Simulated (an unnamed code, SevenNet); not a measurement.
# 1T (CdI2-type) TiSe2 (undistorted form, which takes a superstructure on cooling): properties by level of theory

Reference values: lattice constant a 3.536 Å (measured, temperature not stated, not corrected to a static lattice; as tabulated in Björkman (2014), arXiv:1406.2436); lattice parameter c 5.996 Å (measured, temperature not stated, zero-point anharmonic expansion removed (computed with revB86b-DF2); no thermal correction; as tabulated in Björkman (2014), arXiv:1406.2436).

```tsv
level (code)	lattice constant a (Å)	lattice parameter c (Å)
SevenNet-0	3.541	6.780
SevenNet-l3i5	3.547	6.555
PBE-D4 (unnamed code)	3.500	5.949
HSE06-D3(BJ) (unnamed code)	3.474	5.792
PBE0 (unnamed code)	3.554	6.667
Hartree–Fock (unnamed code)	3.707	8.020
```

Differences from the reference values (errors of the level alone only where the reference is corrected to a static lattice):

```
level          lattice constant a (%)  lattice parameter c (%)
-------------  ----------------------  -----------------------
SevenNet-0                      +0.14                    +13.1
SevenNet-l3i5                   +0.31                    +9.32
PBE-D4                          -1.02                    -0.78
HSE06-D3(BJ)                    -1.75                    -3.40
PBE0                            +0.51                    +11.2
Hartree–Fock                    +4.84                      +34
```

Nearest: lattice constant a, not ranked (reference at room or unstated temperature); lattice parameter c, not ranked (reference at room or unstated temperature). Values with a doubt, or to which a potential was fitted, aren't ranked.

Machine-learned potentials (SevenNet-0, SevenNet-l3i5) are trained on DFT data: a solid inside that data is no test of them.

Caveats: exact exchange on metals is sensitive to the k mesh and can open a false gap (HSE06-D3(BJ)); the cell comes from a level without a dispersion term, which matters for the spacing of layers, chains or molecules (PBE0, Hartree–Fock, and also SevenNet-0 and SevenNet-l3i5, which are trained on PBE and PBE+U data without such a term); the run warned that the count of filled bands differs between k points (HSE06-D3(BJ)). The unnamed code's density-functional and Hartree–Fock values are scalar-relativistic unless marked +SOC, with PAW data made under PBE.

Differences are worked out from the printed values.

Static lattice: no zero-point or thermal effects.

The unnamed code is a first-principles code.
